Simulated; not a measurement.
With DFT-PBE with PAW potentials, Cr in the bcc (W type) structure (Im-3m) relaxes to a = 2.866 Å.

Electronic character: metallic (no gap). The magnetic state found is antiferromagnetic.

The bulk modulus is 181 GPa.

Measured, for comparison: a (Å) 2.877 [static lattice; 0 K; as given in H. Levämäki, M. P. J. Punkkinen, K. Kokko et al., Physical Review B (2014), arXiv:1402.3671] against 2.866; B₀ (GPa) 194 [static lattice; 0 K; sources disagree; as given in H. Levämäki, M. P. J. Punkkinen, K. Kokko et al., Physical Review B (2014), arXiv:1402.3671] against 181. The calculation is for a static lattice.

Symmetry was held in the PBE relaxation, as lowered by the spin order. The final state is antiferromagnetic, chosen from 4 collinear starts compared on coarse meshes (ties went to the first, and starts can fall back to one state), not a proven ground state. Textbook magnetic order: a spin-density-wave antiferromagnet.

Potentials: the later of the program's two PAW sets.
